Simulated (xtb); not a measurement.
xtb input (GFN2-xTB):

```bash
xtb mol.xyz --gfn 2 --ohess tight --chrg -1 --uhf 2
```
mol.xyz:
```
2

N      0.04394882    -0.05289572    -0.64100020
O     -0.01375937     0.04357522     0.61796290
```

Output:

```
-----------------------------------------------------------
     |                   =====================                   |
     |                           x T B                           |
     |                   =====================                   |
     |                         S. Grimme                         |
     |          Mulliken Center for Theoretical Chemistry        |
     |                    University of Bonn                     |
      -----------------------------------------------------------

   xtb is free software: you can redistribute it and/or modify it under
   the terms of the GNU Lesser General Public License as published by
   the Free Software Foundation, either version 3 of the License, or
   (at your option) any later version.

   xtb is distributed in the hope that it will be useful,
   but WITHOUT ANY WARRANTY; without even the implied warranty of
   MERCHANTABILITY or FITNESS FOR A PARTICULAR PURPOSE.  See the
   GNU Lesser General Public License for more details.

   Cite this work as:
   * C. Bannwarth, E. Caldeweyher, S. Ehlert, A. Hansen, P. Pracht,
     J. Seibert, S. Spicher, S. Grimme, WIREs Comput. Mol. Sci., 2020, 11,
     e01493. DOI: 10.1002/wcms.1493

   for GFN2-xTB:
   * C. Bannwarth, S. Ehlert and S. Grimme., J. Chem. Theory Comput., 2019,
     15, 1652-1671. DOI: 10.1021/acs.jctc.8b01176
   for GFN1-xTB:
   * S. Grimme, C. Bannwarth, P. Shushkov, J. Chem. Theory Comput., 2017,
     13, 1989-2009. DOI: 10.1021/acs.jctc.7b00118
   for GFN0-xTB:
   * P. Pracht, E. Caldeweyher, S. Ehlert, S. Grimme, ChemRxiv, 2019, preprint.
     DOI: 10.26434/chemrxiv.8326202.v1
   for GFN-FF:
   * S. Spicher and S. Grimme, Angew. Chem. Int. Ed., 2020, 59, 15665-15673.
     DOI: 10.1002/anie.202004239

   for ALPB and GBSA implicit solvation:
   * S. Ehlert, M. Stahn, S. Spicher, S. Grimme, J. Chem. Theory Comput.,
     2021, 17, 4250-4261. DOI: 10.1021/acs.jctc.1c00471

   for ddCOSMO and CPCM-X implicit solvation:
   * M. Stahn, S. Ehlert, S. Grimme, J. Phys. Chem. A,
     2023, XX, XXXX-XXXX. DOI: 10.1021/acs.jpca.3c04382

   for DFT-D4:
   * E. Caldeweyher, C. Bannwarth and S. Grimme, J. Chem. Phys., 2017,
     147, 034112. DOI: 10.1063/1.4993215
   * E. Caldeweyher, S. Ehlert, A. Hansen, H. Neugebauer, S. Spicher,
     C. Bannwarth and S. Grimme, J. Chem. Phys., 2019, 150, 154122.
     DOI: 10.1063/1.5090222
   * E. Caldeweyher, J.-M. Mewes, S. Ehlert and S. Grimme, Phys. Chem. Chem. Phys.
     2020, 22, 8499-8512. DOI: 10.1039/D0CP00502A

   for sTDA-xTB:
   * S. Grimme and C. Bannwarth, J. Chem. Phys., 2016, 145, 054103.
     DOI: 10.1063/1.4959605

   in the mass-spec context:
   * V. Asgeirsson, C. Bauer and S. Grimme, Chem. Sci., 2017, 8, 4879.
[...]
largest (>0.10) Wiberg bond orders for each atom

 ---------------------------------------------------------------------------
     #   Z sym  total        # sym  WBO       # sym  WBO       # sym  WBO
 ---------------------------------------------------------------------------
     1   7 N    1.823 --     2 O    1.823
     2   8 O    1.823 --     1 N    1.823
 ---------------------------------------------------------------------------

Topologies differ in total number of bonds
Writing topology from bond orders to xtbtopo.mol

molecular dipole:
                 x           y           z       tot (Debye)
 q only:       -0.024       0.001      -0.079
   full:       -0.032       0.015       0.106       0.284
molecular quadrupole (traceless):
                xx          xy          yy          xz          yz          zz
 q only:        0.741       0.008       0.734       0.099      -0.169      -1.475
  q+dip:        1.344       0.015       1.331       0.189      -0.310      -2.675
   full:        1.353       0.015       1.339       0.190      -0.312      -2.691

           -------------------------------------------------
          |                Geometry Summary                 |
           -------------------------------------------------

      molecular mass/u    :       30.0061081
   center of mass at/Å    :        0.0131318      -0.0013787       0.0313066
  moments of inertia/u·Å² :        0.8732175E-16   0.1252199E+02   0.1252199E+02
Molecule has the following symmetry elements: (Cinf) (sigma)
It seems to be the Cinfv point group
rotational constants/cm⁻¹ :        0.1930519E+18   0.1346242E+01   0.1346242E+01

           -------------------------------------------------
          |               Frequency Printout                |
           -------------------------------------------------
 vibrational frequencies (cm⁻¹)
eigval :        0.00     0.00     0.00     0.00     0.00  1492.05
 reduced masses (amu)
   1: 15.07   2: 15.07   3: 15.07   4: 14.94   5: 14.94   6: 14.94
 IR intensities (km·mol⁻¹)
   1: 32.49   2: 32.49   3: 32.49   4:  0.60   5:  0.60   6: 16.41
 Raman intensities (Ä⁴*amu⁻¹)
   1:  0.00   2:  0.00   3:  0.00   4:  0.00   5:  0.00   6:  0.00
 output can be read by thermo (or use thermo option).
 writing <g98.out> molden fake output.
 recommended (thermochemical) frequency scaling factor: 1.0
           -------------------------------------------------
          |             Thermodynamic Functions             |
           -------------------------------------------------

cin symmetry found (for desy threshold:  0.10E+00) used in thermo

          ...................................................
          :                      SETUP                      :
          :.................................................:
          :  # frequencies                           1      :
          :  # imaginary freq.                       0      :
          :  linear?                              true      :
          :  only rotor calc.                    false      :
          :  symmetry                              cin      :
          :  rotational number                       1      :
          :  scaling factor                  1.0000000      :
          :  rotor cutoff                   50.0000000 cm⁻¹ :
          :  imag. cutoff                  -20.0000000 cm⁻¹ :
          :.................................................:

    mode    ω/cm⁻¹     T·S(HO)/kcal·mol⁻¹    T·S(FR)/kcal·mol⁻¹   T·S(vib)
   ------------------------------------------------------------------------
   ------------------------------------------------------------------------

   temp. (K)  partition function   enthalpy   heat capacity  entropy
                                   cal/mol     cal/K/mol   cal/K/mol   J/K/mol
 298.15  VIB   1.00                    3.187      0.077      0.012
         ROT   154.                  592.502      1.987     11.996
         INT   154.                  595.688      2.064     12.008
         TR   0.159E+27             1481.254      4.968     36.113
         TOT                        2076.9424     7.0324    48.1217   201.3411

       T/K    H(0)-H(T)+PV         H(T)/Eh          T*S/Eh         G(T)/Eh
   ------------------------------------------------------------------------
    298.15    0.330982E-02    0.670895E-02    0.228642E-01   -0.161552E-01
   ------------------------------------------------------------------------

         :::::::::::::::::::::::::::::::::::::::::::::::::::::
         ::                  THERMODYNAMIC                  ::
         :::::::::::::::::::::::::::::::::::::::::::::::::::::
         :: total free energy          -7.020837701037 Eh   ::
         ::.................................................::
         :: total energy               -7.004682494430 Eh   ::
         :: zero point energy           0.003399134814 Eh   ::
         :: G(RRHO) w/o ZPVE           -0.019554341421 Eh   ::
         :: G(RRHO) contrib.           -0.016155206607 Eh   ::
         :::::::::::::::::::::::::::::::::::::::::::::::::::::

optimized geometry written to: xtbopt.xyz

           -------------------------------------------------
          | TOTAL ENERGY               -7.004682494430 Eh   |
          | TOTAL ENTHALPY             -6.997973541234 Eh   |
          | TOTAL FREE ENERGY          -7.020837701037 Eh   |
          | GRADIENT NORM               0.000336219657 Eh/α |
          | HOMO-LUMO GAP              12.579974669111 eV   |
           -------------------------------------------------

------------------------------------------------------------------------
Note: The following floating-point exceptions are signalling: IEEE_DENORMAL
normal termination of xtb
------------------------------------------------------------------------
 total:
 SCF:
 ANC optimizer:
 analytical hessian:
```
